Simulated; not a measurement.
We consider rock-salt RbI, described by r²SCAN+SOC (PAW).

Numerical settings: plane-wave cutoff 560 eV, 8×8×8 k mesh, Fermi–Dirac smearing 0.01 eV, PAW data made under PBE.

Pressure at four volumes; x = ln(V/50.678 Å³). One pressure is withheld.

```tsv
V (Å³/atom)	x	P (GPa)
47.638	-0.0619	0.794
50.678	0.0000	-0.001
52.706	0.0392	-0.391
53.719	0.0583	?
```

Problem. Pass a parabola P(x) through the three rows shown, estimate the bulk modulus and its pressure derivative near zero pressure, and predict the withheld pressure.

Solution. Slopes between the rows: (-0.001 − (0.794))/(0.0000 − (-0.0619)) = -12.84 and (-0.391 − (-0.001))/(0.0392 − (0.0000)) = -9.95 GPa. Their difference over the span 0.1011 is c = 2.89/0.1011 = 28.6 GPa, so P(x) = 0.794 + (-12.84)(x − (-0.0619)) + 28.6 (x − (-0.0619))(x − (0.0000)). At the middle row B = −dP/dx = −[-12.84 + 28.6 × 0.0619] = 11.1 GPa, and B′ = dB/dP = 2c/B = 5.2. At x = 0.0583 the parabola gives -0.549 GPa; the run gives -0.553 GPa. The Birch–Murnaghan fit to the energies at all volumes has B0 = 11.0 GPa and B′ = 5.1.

Measured, for comparison: bulk modulus 13.1 GPa (4 K, not corrected to a static lattice; as tabulated in Doll and Stoll (1998), arXiv:cond-mat/9801031). Computed less measured: bulk modulus -16 %.
